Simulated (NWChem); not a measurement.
# CAM-B3LYP/3-21G run of CH5N (methylamine)

Aim: the vertical ionisation energy of CH5N (methylamine) at CAM-B3LYP/3-21G, from 2 runs. 

Program for the calculation: NWChem 7.3.0.

1 further run of the same task is left out (set aside as unsound or not needed).

**What was measured.**

From NIST CCCBDB, for the gas: dipole moment 1.31 D.

The runs below are set against these values where they give the same quantity.

## 1. The molecule

CH5N has 7 atoms, charge 0, and is taken as a singlet. SMILES: `CN`. The coordinates come from a PBE0-D4/def2-TZVP relaxation.

Bond lengths: C1–N2 1.453 Å, C1–H3 1.100 Å, C1–H4 1.092 Å, C1–H5 1.092 Å, N2–H6 1.012 Å, N2–H7 1.012 Å. Angles: C1–N2–H6 110.6°, C1–N2–H7 110.6°, N2–C1–H3 115.4°, N2–C1–H4 109.4°, N2–C1–H5 109.4°, H6–N2–H7 106.7°, H3–C1–H4 107.7°, H3–C1–H5 107.7°, H4–C1–H5 106.9°.

## 2. A single-point energy at CAM-B3LYP/3-21G

File ch5n.xyz:

```xyz
7
CH5N
C     -0.473800    -0.138400    -0.281500
N      0.801600     0.390900     0.170500
H     -0.984400    -0.806400     0.427500
H     -0.327200    -0.690700    -1.212500
H     -1.150500     0.689300    -0.505500
H      1.448000    -0.360600     0.373500
H      0.686300     0.915800     1.027900
```

File ch5n.nw:

```
start ch5n
title "CH5N"
memory 2200 mb
charge 0
geometry noautosym nocenter noautoz
 load format xyz ch5n.xyz
end
basis spherical bse
 * library 3-21G
end
dft
 xc xcamb88 1.00 lyp 0.81 vwn_5 0.19 hfexch 1.00
 cam 0.33 cam_alpha 0.19 cam_beta 0.46
 mult 1
 grid fine
 convergence energy 1e-08
 direct
 iterations 100
 mulliken
 noprint "final vectors analysis"
end
task dft
```

On the command line:

```bash
$ nwchem ch5n.nw > ch5n.out
```

Standard output:

```text
[...]
          Wavefunction type:  closed shell.
          No. of atoms     :     7
          No. of electrons :    18
[...]
          Charge           :     0
          Spin multiplicity:     1
[...]
          AO basis - number of functions:    28
[...]
              XC Information
              --------------
                     Hartree-Fock (Exact) Exchange  1.000
                   CAM-Becke88 Exchange Functional  1.000
                      VWN V Correlation Functional  0.190 local
              Lee-Yang-Parr Correlation Functional  0.810
[...]
 d= 0,ls=0.0,diis     1    -95.2372311428 -1.37D+02  1.52D-02  2.57D-01     0.3
[...]
 d= 0,ls=0.0,diis     8    -95.2644338197 -2.87D-09  2.66D-06  2.06D-09     1.9
         Total DFT energy =      -95.264433819675
      One electron energy =     -211.161590142794
           Coulomb energy =       87.886953479488
    Exchange-Corr. energy =      -14.130678806943
 Nuclear repulsion energy =       42.140881650574
[...]
      Total Density - Mulliken Population Analysis
     ---------------------------------------------
    Atom       Charge   Shell Charges
 -----------   ------   -------------------------------------------------------
    1 C    6     6.41   1.99  0.37  1.68  1.02  1.35
    2 N    7     7.66   1.99  0.38  1.89  1.31  2.10
    3 H    1     0.85   0.47  0.37
    4 H    1     0.80   0.47  0.33
    5 H    1     0.80   0.47  0.33
    6 H    1     0.74   0.46  0.28
    7 H    1     0.74   0.46  0.28
[...]
```

Wall time 2.5 s (1 thread of Intel Xeon 6975P-C (Granite Rapids), shared host); peak memory 0.11 GiB.

## 3. The doublet cation, same level

File struct.nw:

```
start struct
memory 2200 mb
charge 1

geometry units atomic noautosym nocenter noautoz
  C  -0.89535224 -0.26153810 -0.53195790
  N   1.51480446  0.73869394  0.32219830
  H  -1.86024640 -1.52387515  0.80785792
  H  -0.61831839 -1.30523383 -2.29129293
  H  -2.17412991  1.30258822 -0.95525656
  H   2.73632343 -0.68143524  0.70581271
  H   1.29691904  1.73061118  1.94244948
end

basis spherical bse
  * library 3-21G
end

dft
  xc xcamb88 1.00 lyp 0.81 vwn_5 0.19 hfexch 1.00
  cam 0.33 cam_alpha 0.19 cam_beta 0.46
  mult 2
  grid fine
  convergence energy 1e-08
  direct
  maxiter 100
  mulliken
  noprint "final vectors analysis"
end

task dft energy
```

On the command line:

```bash
$ nwchem struct.nw > struct.out
```

Standard output:

```text
[...]
          Wavefunction type:  spin polarized.
          No. of atoms     :     7
          No. of electrons :    17
[...]
          Charge           :     1
          Spin multiplicity:     2
[...]
          AO basis - number of functions:    28
[...]
              XC Information
              --------------
                     Hartree-Fock (Exact) Exchange  1.000
                   CAM-Becke88 Exchange Functional  1.000
                      VWN V Correlation Functional  0.190 local
              Lee-Yang-Parr Correlation Functional  0.810
[...]
 d= 0,ls=0.0,diis     1    -94.8563691907 -1.37D+02  1.08D-02  1.72D-01     0.6
[...]
 d= 0,ls=0.0,diis    11    -94.9313745482 -1.92D-09  4.42D-07  5.40D-11     5.0
[...]
         Total DFT energy =      -94.931374548195
      One electron energy =     -205.160218216529
           Coulomb energy =       81.842560590754
    Exchange-Corr. energy =      -13.754595532470
 Nuclear repulsion energy =       42.140878610051
[...]
      Total Density - Mulliken Population Analysis
     ---------------------------------------------
    Atom       Charge   Shell Charges
 -----------   ------   -------------------------------------------------------
    1 C    6     6.51   1.99  0.38  1.69  1.08  1.38
    2 N    7     7.36   1.99  0.40  1.84  1.32  1.82
    3 H    1     0.65   0.43  0.21
    4 H    1     0.66   0.45  0.21
    5 H    1     0.66   0.45  0.21
    6 H    1     0.57   0.43  0.14
    7 H    1     0.57   0.43  0.14
[...]
      <S2> =      0.7533 (Exact =     0.7500)
[...]
```

It took 6 s on 1 thread of Intel Xeon 6975P-C (Granite Rapids), shared host; peak memory 0.11 GiB.

## 4. What came out

Level: CAM-B3LYP/3-21G.

| quantity | value |
| --- | --- |
| singlet CH5N: total energy | -95.26443 Eh |
| singlet CH5N: dipole moment | 1.58 D |
| doublet cation: total energy | -94.93137 Eh |
| doublet cation: ⟨S²⟩ | 0.753 |
| vertical ionisation energy (to the doublet cation) | 9.063 eV |

In words: Removing an electron at fixed nuclei costs 9.06 eV (874 kJ/mol). At CAM-B3LYP/3-21G: The measured dipole moment is 1.31 D (NIST CCCBDB); the computed value is 0.27 D (21 %) too high. Mulliken charges (doublet cation) run from -0.51 on C1 to +0.43 on H6.
